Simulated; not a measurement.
# SiN (doublet): the correlation ladder at distance Si1–N2 = 2.842 Å, 6-31G

Aim: climb from Hartree-Fock through coupled cluster and multireference methods for SiN (doublet) at one geometry and basis, and see what each rung misses.

Method: 6-31G, core rule «outside noble gas», up to 6 orbitals frozen; program: unnamed code, Gaussian basis.

The runs, in order: UHF; CCSD(T) on UHF; CISD; CCSDT(Q) on ROHF; CCSDT(Q) on UHF; CISDTQ; CCSDTQ on UHF; CASSCF and MRCISD+Q, 3 electrons in 3 orbitals; CASSCF and NEVPT2, 3 electrons in 3 orbitals; CASSCF and MRCISD+Q, 9 electrons in 8 orbitals; CASSCF and NEVPT2, 9 electrons in 8 orbitals.

27 further runs of the same task are left out: 6 for a known fault of the program, 12 that didn't finish, 9 set aside as unsound or not needed.

### Step 1. The system

The geometry derives from a PBE0/def2-TZVP stationary point (not a proven minimum). One bond is set to the value named and the two fragments are kept rigid.

2 atoms, charge 0, spin multiplicity 2.

Atoms are counted from 1 here; the program's logs count them from 0.

No contacts short enough for the rule that draws bonds.

In the tables R marks a restricted open-shell determinant and U an unrestricted one; 'pair' is the active space of 3 electrons in 3 orbitals; 'valence' is the active space of 9 electrons in 8 orbitals; energies count from the table's Hartree-Fock row.

### Step 2. UHF

in.yaml

```yaml
crystal:
  periodic: [false, false, false]
  atoms:
    - {symbol: Si, position_ang: [0.000000, 0.000000, 0.000000]}
    - {symbol: N, position_ang: [0.000000, 0.000000, 2.842000]}
basis:
  gaussian: {orbitals: 6-31G}
magnetization: {spin_polarized: true, initial_magnetization: 1}
hamiltonian: {xc: hf}
output: {orbitals: {seedname: orbitals}}
```

The run is started by

```
dft run in.yaml --threads 1 --pin off --events-out ev --progress --plain --max-ram 2393MiB
```

Standard output:

```text
Functional definition: HF
  name "HF"
  cite "Fock, Z. Phys. 61, 126 (1930) doi:10.1007/BF01340294"
  parent pbe
  exchange = exact_x
  correlation = 0
272 factors; integrals over basis functions are off by at most 2.0e-4 eV
mean field evaluation 1: about -9321.1185 eV, gradient 3.3e1 eV
mean field evaluation 2: about -9321.1397 eV, gradient 3.3e1 eV
mean field evaluation 4: about -9332.0818 eV, gradient 8.5e0 eV
mean field evaluation 8: about -9335.3453 eV, gradient 8.5e0 eV
mean field evaluation 16: about -9339.2100 eV, gradient 4.4e-1 eV
mean field evaluation 32: about -9339.2875 eV, gradient 3.6e-2 eV
mean field evaluation 64: about -9339.1494 eV, gradient 1.8e0 eV
mean field evaluation 96: about -9339.2383 eV, gradient 1.2e0 eV
mean field evaluation 128: about -9339.1205 eV, gradient 2.8e0 eV
mean field evaluation 160: about -9334.2415 eV, gradient 3.5e0 eV
mean field evaluation 192: about -9334.2558 eV, gradient 1.0e0 eV
mean field evaluation 224: about -9336.8356 eV, gradient 1.8e0 eV
mean field evaluation 256: about -9332.0081 eV, gradient 1.0e1 eV
mean field -9339.28748205 eV, -343.2124845688 hartree, gradient 5.0e-6 eV, S^2 2.738400; 6 other end points of the search recorded, 0 dependent functions left out
reference -9339.28748205 eV, -343.2124845688 hartree; 11, 10 occupied and 11, 12 virtual orbitals, 272 factors
Total energy: -9339.28748205 eV, -343.2124845688 hartree
```

It took 0.36 s on 1 thread of Arm Neoverse V2, shared host.

From the report: ⟨S²⟩ of the determinant 2.738 (pure doublet: 0.75). The determinant is far from a pure spin state, so its energy mixes those of several spin states (harmless only where they are near-degenerate, as at dissociation).

### Step 3. CCSD(T) on UHF

in.yaml, as its differences from that of step 2:

```diff
@@ -8,3 +8,3 @@
 magnetization: {spin_polarized: true, initial_magnetization: 1}
-hamiltonian: {xc: hf}
-output: {orbitals: {seedname: orbitals}}
+correlation: {method: ccsd_t, electrons: outside_noble_gas}
+output: {forces: true}
```

Launched as before.

Standard output (excerpt; [...] marks lines left out):

```text
Functional definition: HF
  name "HF"
  cite "Fock, Z. Phys. 61, 126 (1930) doi:10.1007/BF01340294"
  parent pbe
[...]
272 factors; integrals over basis functions are off by at most 2.0e-4 eV
[...]
mean field -9339.28748205 eV, -343.2124845688 hartree, gradient 1.1e-6 eV, S^2 2.738401; 26 other end points of the search recorded, 0 dependent functions left out
determinant -9339.28748205 eV, -343.2124845688 hartree, with singles and doubles -9340.94245693 eV, -343.2733037741 hartree
determinant -9339.21131670 eV, -343.2096855441 hartree, with singles and doubles -9341.02819658 eV, -343.2764546480 hartree
determinant -9337.40343308 eV, -343.1432470464 hartree, with singles and doubles -9339.94635457 eV, -343.2366976874 hartree
determinant -9337.33505450 eV, -343.1407341797 hartree, with singles and doubles -9340.09337918 eV, -343.2421007421 hartree
[...]
determinant -9339.21131670 eV, -343.2096855441 hartree, with singles and doubles -9341.08068962 eV, -343.2783837318 hartree
[...]
6 core orbitals not correlated: weight in the atoms' cores, before any rotation towards them, 1.000 or more for the frozen orbitals, at most 0.000 for the correlated occupied ones
reference -9339.21131670 eV, -343.2096855441 hartree; 5, 4 occupied and 11, 12 virtual orbitals, 272 factors
second order -1.24876559 eV of doubles, -0.00000000 eV of singles
cycle   1  -1.86937182 eV  change    1.1e-6 eV  update   3.9e-6
[...]
cycle   5  -1.86936997 eV  change   -6.8e-7 eV  update   9.8e-7
perturbative correction -0.04625410 eV, -0.0016998069 hartree
[...]
Total energy: -9341.12694078 eV, -343.2800834304 hartree
Atom 0 at     0.000000     0.000000     0.000000 Å, force     0.000000    -0.000000     0.774740 eV/Å
Atom 1 at     0.000000     0.000000     2.842000 Å, force    -0.000000     0.000000    -0.774740 eV/Å
Dipole moment:    -0.000000     0.000000    -0.231692 e Å
```

Wall time 1.8 s (1 thread of Arm Neoverse V2, shared host).

From the report: ⟨S²⟩ of the determinant 2.623 (pure doublet: 0.75); correlation -1.9156 eV; T1 0.044; largest double amplitude 0.16. The determinant is far from a pure spin state, so its energy mixes those of several spin states (harmless only where they are near-degenerate, as at dissociation).

### Step 4. CISD

in.yaml

```yaml
crystal:
  periodic: [false, false, false]
  atoms:
    - {symbol: Si, position_ang: [0.000000, 0.000000, 0.000000]}
    - {symbol: N, position_ang: [0.000000, 0.000000, 2.842000]}
basis:
  gaussian: {orbitals: 6-31G}
magnetization: {spin_polarized: false, initial_magnetization: 1}
correlation: {active_space: {ras: {orbitals: [4, 1, 11], electrons: 9, max_holes: 2, max_particles: 2}, fixed_orbitals: true}}
```

The command is unchanged.

Standard output (excerpt; [...] marks lines left out):

```text
Functional definition: HF
  name "HF"
  cite "Fock, Z. Phys. 61, 126 (1930) doi:10.1007/BF01340294"
  parent pbe
[...]
272 factors; integrals over basis functions are off by at most 2.0e-4 eV
[...]
mean field -9334.45911082 eV, -343.0350451989 hartree, gradient 1.9e-6 eV, S^2 0.750000; 24 other end points of the search recorded, 0 dependent functions left out
reference -9334.45911082 eV, -343.0350451989 hartree; 11, 10 occupied and 11, 12 virtual orbitals, 272 factors
state -9339.35956277 eV, -343.2151334865 hartree
Total energy: -9339.35956277 eV, -343.2151334865 hartree
```

Run time: 0.96 s. Hardware: 1 thread of Arm Neoverse V2, shared host.

From the report: 1,524 determinants.

### Step 5. CCSDT(Q) on ROHF

in.yaml, as its differences from that of step 4:

```diff
@@ -8,2 +8,2 @@
 magnetization: {spin_polarized: false, initial_magnetization: 1}
-correlation: {active_space: {ras: {orbitals: [4, 1, 11], electrons: 9, max_holes: 2, max_particles: 2}, fixed_orbitals: true}}
+correlation: {method: ccsdt_q, electrons: outside_noble_gas}
```

Launched as before.

Standard output:

```text
Functional definition: HF
  name "HF"
  cite "Fock, Z. Phys. 61, 126 (1930) doi:10.1007/BF01340294"
  parent pbe
  exchange = exact_x
  correlation = 0
453 factors; integrals over basis functions are off by at most 3.0e-8 eV
mean field evaluation 1: about -9321.0127 eV, gradient 4.6e1 eV
mean field evaluation 2: about -9321.0329 eV, gradient 4.6e1 eV
mean field evaluation 4: about -9326.7381 eV, gradient 3.5e1 eV
mean field evaluation 8: about -9334.0542 eV, gradient 7.5e0 eV
mean field evaluation 16: about -9334.4592 eV, gradient 2.7e-3 eV
mean field evaluation 32: about -9334.1185 eV, gradient 3.5e-1 eV
mean field evaluation 64: about -9334.1189 eV, gradient 2.6e-2 eV
mean field evaluation 96: about -9334.0193 eV, gradient 2.9e-1 eV
mean field evaluation 128: about -9334.0002 eV, gradient 2.1e-1 eV
mean field evaluation 160: about -9334.3565 eV, gradient 1.2e0 eV
mean field evaluation 192: about -9334.3280 eV, gradient 7.8e-1 eV
mean field evaluation 224: about -9334.4581 eV, gradient 1.5e-1 eV
mean field evaluation 256: about -9334.4541 eV, gradient 4.7e-1 eV
mean field evaluation 288: about -9334.0035 eV, gradient 4.4e-1 eV
mean field evaluation 320: about -9333.6977 eV, gradient 2.8e-1 eV
mean field evaluation 352: about -9334.4275 eV, gradient 4.7e-1 eV
mean field evaluation 384: about -9333.5109 eV, gradient 4.4e-1 eV
mean field evaluation 416: about -9334.2573 eV, gradient 3.1e-1 eV
mean field evaluation 448: about -9334.2585 eV, gradient 6.0e-7 eV
mean field evaluation 480: about -9329.6537 eV, gradient 1.6e1 eV
mean field evaluation 512: about -9334.1189 eV, gradient 9.3e-3 eV
mean field evaluation 544: about -9334.4339 eV, gradient 1.4e0 eV
mean field evaluation 576: about -9333.6172 eV, gradient 5.5e-1 eV
mean field evaluation 608: about -9333.6567 eV, gradient 9.3e-1 eV
mean field evaluation 640: about -9333.5144 eV, gradient 1.3e-2 eV
mean field evaluation 672: about -9333.0618 eV, gradient 6.6e0 eV
mean field evaluation 704: about -9329.0837 eV, gradient 1.8e1 eV
mean field evaluation 736: about -9333.5144 eV, gradient 1.0e-2 eV
mean field evaluation 768: about -9333.9301 eV, gradient 1.6e0 eV
mean field evaluation 800: about -9333.6203 eV, gradient 2.0e-3 eV
mean field evaluation 832: about -9334.0380 eV, gradient 1.9e0 eV
mean field evaluation 864: about -9333.9712 eV, gradient 1.2e0 eV
mean field evaluation 896: about -9332.5262 eV, gradient 6.0e-2 eV
mean field evaluation 928: about -9334.2585 eV, gradient 1.0e-3 eV
mean field evaluation 960: about -9329.2108 eV, gradient 4.7e-2 eV
mean field evaluation 992: about -9332.4032 eV, gradient 2.8e0 eV
mean field evaluation 1024: about -9334.4592 eV, gradient 2.4e-2 eV
mean field evaluation 1056: about -9323.6515 eV, gradient 5.3e1 eV
mean field evaluation 1088: about -9334.1186 eV, gradient 1.1e-1 eV
mean field evaluation 1120: about -9334.0053 eV, gradient 8.3e-4 eV
mean field evaluation 1152: about -9334.2585 eV, gradient 1.6e-4 eV
mean field evaluation 1184: about -9333.6202 eV, gradient 5.0e-2 eV
mean field evaluation 1216: about -9333.9020 eV, gradient 2.3e0 eV
mean field evaluation 1248: about -9333.6705 eV, gradient 1.8e-2 eV
mean field evaluation 1280: about -9334.4592 eV, gradient 2.3e-2 eV
mean field evaluation 1312: about -9332.3320 eV, gradient 4.4e0 eV
mean field evaluation 1344: about -9330.5443 eV, gradient 6.3e0 eV
mean field evaluation 1376: about -9330.0800 eV, gradient 2.2e1 eV
mean field evaluation 1408: about -9332.6809 eV, gradient 8.3e0 eV
mean field evaluation 1440: about -9333.3121 eV, gradient 6.9e0 eV
mean field evaluation 1472: about -9334.0029 eV, gradient 3.2e-1 eV
mean field evaluation 1504: about -9333.6704 eV, gradient 7.0e-2 eV
mean field evaluation 1536: about -9333.6084 eV, gradient 1.3e0 eV
mean field evaluation 1568: about -9333.1390 eV, gradient 7.1e0 eV
mean field evaluation 1600: about -9332.3366 eV, gradient 6.8e0 eV
mean field evaluation 1632: about -9332.5261 eV, gradient 7.9e-2 eV
mean field evaluation 1664: about -9332.0850 eV, gradient 3.1e-3 eV
mean field evaluation 1696: about -9333.5819 eV, gradient 4.7e-1 eV
mean field evaluation 1728: about -9333.9770 eV, gradient 2.8e-4 eV
mean field evaluation 1760: about -9332.7277 eV, gradient 1.6e1 eV
mean field evaluation 1792: about -9333.5029 eV, gradient 1.2e0 eV
mean field evaluation 1824: about -9334.1189 eV, gradient 1.0e-4 eV
mean field evaluation 1856: about -9330.7960 eV, gradient 2.1e1 eV
mean field evaluation 1888: about -9332.0738 eV, gradient 7.2e-1 eV
mean field evaluation 1920: about -9330.7546 eV, gradient 1.7e1 eV
mean field evaluation 1952: about -9331.1074 eV, gradient 7.3e0 eV
mean field evaluation 1984: about -9332.2022 eV, gradient 2.2e0 eV
mean field evaluation 2016: about -9332.1753 eV, gradient 2.1e0 eV
mean field evaluation 2048: about -9331.3046 eV, gradient 8.6e0 eV
mean field evaluation 2080: about -9328.5590 eV, gradient 6.9e0 eV
mean field evaluation 2112: about -9333.2146 eV, gradient 1.8e1 eV
mean field evaluation 2144: about -9334.0053 eV, gradient 1.5e-3 eV
mean field evaluation 2176: about -9333.4601 eV, gradient 1.3e1 eV
mean field evaluation 2208: about -9333.9770 eV, gradient 5.9e-4 eV
mean field evaluation 2240: about -9333.5128 eV, gradient 3.7e-1 eV
mean field evaluation 2272: about -9333.5144 eV, gradient 5.4e-4 eV
mean field evaluation 2304: about -9331.8535 eV, gradient 6.3e-1 eV
mean field evaluation 2336: about -9333.3668 eV, gradient 5.8e-4 eV
mean field evaluation 2368: about -9334.2201 eV, gradient 4.5e-1 eV
mean field evaluation 2400: about -9334.1189 eV, gradient 7.0e-3 eV
mean field evaluation 2432: about -9334.4586 eV, gradient 1.7e-1 eV
mean field evaluation 2464: about -9333.9685 eV, gradient 5.9e0 eV
mean field evaluation 2496: about -9334.0050 eV, gradient 1.2e-1 eV
mean field evaluation 2528: about -9333.6203 eV, gradient 5.4e-4 eV
mean field evaluation 2560: about -9333.7986 eV, gradient 4.3e0 eV
mean field evaluation 2592: about -9333.6180 eV, gradient 4.9e-1 eV
mean field evaluation 2624: about -9334.1189 eV, gradient 3.1e-3 eV
mean field evaluation 2656: about -9332.5056 eV, gradient 4.3e-1 eV
mean field evaluation 2688: about -9334.0053 eV, gradient 2.2e-6 eV
mean field -9334.45920441 eV, -343.0350486383 hartree, gradient 1.9e-6 eV, S^2 0.750000; 33 other end points of the search recorded, 0 dependent functions left out
[... 9 lines left out ...]
determinant -9334.45920441 eV, -343.0350486383 hartree, with singles and doubles -9337.45643595 eV, -343.1451948658 hartree
determinant -9334.25849255 eV, -343.0276726137 hartree, with singles and doubles -9336.72591228 eV, -343.1183486162 hartree
determinant -9334.11891759 eV, -343.0225433285 hartree, with singles and doubles -9338.34192516 eV, -343.1777359942 hartree
determinant -9334.00526724 eV, -343.0183667551 hartree, with singles and doubles -9336.78612318 eV, -343.1205613258 hartree
determinant -9333.98769067 eV, -343.0177208279 hartree, with singles and doubles -9336.76720991 eV, -343.1198662759 hartree
determinant -9333.97698080 eV, -343.0173272475 hartree, with singles and doubles -9338.13450142 eV, -343.1701133124 hartree
determinant -9333.67048420 eV, -343.0060637051 hartree, with singles and doubles -9336.51598275 eV, -343.1106338482 hartree
determinant -9333.62025244 eV, -343.0042177220 hartree, with singles and doubles -9336.42459755 eV, -343.1072755039 hartree
determinant -9333.51439108 eV, -343.0003273888 hartree, with singles and doubles -9336.21509383 eV, -343.0995763844 hartree
determinant -9333.36677811 eV, -342.9949027124 hartree, with singles and doubles -9336.46933710 eV, -343.1089196522 hartree
determinant -9332.77375001 eV, -342.9731093318 hartree, with singles and doubles -9338.02095399 eV, -343.1659405212 hartree
determinant -9332.52621630 eV, -342.9640126355 hartree, with singles and doubles -9335.11333378 eV, -343.0590874495 hartree
determinant -9332.08502367 eV, -342.9477991054 hartree, with singles and doubles -9336.67174248 eV, -343.1163579128 hartree
determinant -9332.07918794 eV, -342.9475846462 hartree, with singles and doubles -9337.27914671 eV, -343.1386796065 hartree
determinant -9331.85146999 eV, -342.9392161661 hartree, with singles and doubles -9336.01831409 eV, -343.0923448624 hartree
determinant -9330.97371354 eV, -342.9069592115 hartree, with singles and doubles -9338.39699798 eV, -343.1797598828 hartree
determinant -9334.11891759 eV, -343.0225433285 hartree, with singles and doubles -9338.38466434 eV, -343.1793066302 hartree
determinant -9333.97698080 eV, -343.0173272475 hartree, with singles and doubles -9338.25910551 eV, -343.1746924282 hartree
determinant -9332.77375001 eV, -342.9731093318 hartree, with singles and doubles -9338.17465175 eV, -343.1715888096 hartree
determinant -9330.97371354 eV, -342.9069592115 hartree, with singles and doubles -9340.82361360 eV, -343.2689363623 hartree
unrestricted determinant -9339.28752051 eV, -343.2124859823 hartree, S^2 2.7384
6 core orbitals not correlated: weight in the atoms' cores, before any rotation towards them, 1.000 or more for the frozen orbitals, at most 0.000 for the correlated occupied ones
[... 1 line left out ...]
second order -10.67519377 eV of doubles, -0.03581524 eV of singles
[... 299 lines left out ...]
the amplitudes didn't converge, or were refused; trying again from first-order amplitudes
[... 299 lines left out ...]
Error: not converged in 300 cycles: update norm 1.430e-2, energy change 3.673e-3 eV, smallest ratio of the change in the update to the step in singles and doubles: 1.2e-3
```

Run time: 24 s. Hardware: 1 thread of Arm Neoverse V2, shared host.

The run did not converge; it gives no energy for the table.

### Step 6. CCSDT(Q) on UHF

in.yaml, as its differences from that of step 5:

```diff
@@ -7,3 +7,3 @@
   gaussian: {orbitals: 6-31G}
-magnetization: {spin_polarized: false, initial_magnetization: 1}
+magnetization: {spin_polarized: true, initial_magnetization: 1}
 correlation: {method: ccsdt_q, electrons: outside_noble_gas}
```

Same command.

Standard output (excerpt; [...] marks lines left out):

```text
Functional definition: HF
  name "HF"
  cite "Fock, Z. Phys. 61, 126 (1930) doi:10.1007/BF01340294"
  parent pbe
[...]
453 factors; integrals over basis functions are off by at most 3.0e-8 eV
[...]
mean field -9339.28752051 eV, -343.2124859823 hartree, gradient 1.3e-6 eV, S^2 2.738399; 26 other end points of the search recorded, 0 dependent functions left out
determinant -9339.28752051 eV, -343.2124859823 hartree, with singles and doubles -9340.94248513 eV, -343.2733048103 hartree
determinant -9339.21135270 eV, -343.2096868671 hartree, with singles and doubles -9341.02821617 eV, -343.2764553678 hartree
determinant -9337.40352392 eV, -343.1432503847 hartree, with singles and doubles -9339.94643286 eV, -343.2367005647 hartree
determinant -9337.33513418 eV, -343.1407371080 hartree, with singles and doubles -9340.09343659 eV, -343.2421028519 hartree
[...]
determinant -9335.84470206 eV, -343.0859647380 hartree, with singles and doubles -9339.87597515 eV, -343.2341112914 hartree
determinant -9339.28752051 eV, -343.2124859823 hartree, with singles and doubles -9340.94596480 eV, -343.2734326857 hartree
determinant -9339.21135270 eV, -343.2096868671 hartree, with singles and doubles -9341.08069474 eV, -343.2783839199 hartree
6 core orbitals not correlated: weight in the atoms' cores, before any rotation towards them, 1.000 or more for the frozen orbitals, at most 0.000 for the correlated occupied ones
reference -9339.21135270 eV, -343.2096868671 hartree; 5, 4 occupied and 11, 12 virtual orbitals, 453 factors
second order -1.24877341 eV of doubles, -0.00000000 eV of singles
cycle   1  -1.55465135 eV  change   -3.1e-1 eV  update   5.9e-2
[...]
cycle  61  -1.96978608 eV  change   -1.3e-7 eV  update   2.6e-7
perturbative correction -0.00767596 eV, -0.0002820862 hartree
Total energy: -9341.18881474 eV, -343.2823572565 hartree
```

Wall time 4.7 s (1 thread of Arm Neoverse V2, shared host).

From the report: ⟨S²⟩ of the determinant 2.623 (pure doublet: 0.75); correlation -1.9775 eV; T1 0.060; largest double amplitude 0.25. The determinant is far from a pure spin state, so its energy mixes those of several spin states (harmless only where they are near-degenerate, as at dissociation).

### Step 7. CISDTQ

in.yaml

```yaml
crystal:
  periodic: [false, false, false]
  atoms:
    - {symbol: Si, position_ang: [0.000000, 0.000000, 0.000000]}
    - {symbol: N, position_ang: [0.000000, 0.000000, 2.842000]}
basis:
  gaussian: {orbitals: 6-31G}
magnetization: {spin_polarized: false, initial_magnetization: 1}
correlation: {active_space: {ras: {orbitals: [4, 1, 11], electrons: 9, max_holes: 4, max_particles: 4}, fixed_orbitals: true}}
```

Launched as before.

Standard output (excerpt; [...] marks lines left out):

```text
Functional definition: HF
  name "HF"
  cite "Fock, Z. Phys. 61, 126 (1930) doi:10.1007/BF01340294"
  parent pbe
[...]
272 factors; integrals over basis functions are off by at most 2.0e-4 eV
[...]
mean field -9334.45911082 eV, -343.0350451989 hartree, gradient 1.9e-6 eV, S^2 0.750000; 24 other end points of the search recorded, 0 dependent functions left out
reference -9334.45911082 eV, -343.0350451989 hartree; 11, 10 occupied and 11, 12 virtual orbitals, 272 factors
state -9341.14353981 eV, -343.2806934336 hartree
Total energy: -9341.14353981 eV, -343.2806934336 hartree
```

Run time: 6 s. Hardware: 1 thread of Arm Neoverse V2, shared host.

From the report: 130,736 determinants.

[end of part 1 of 2]
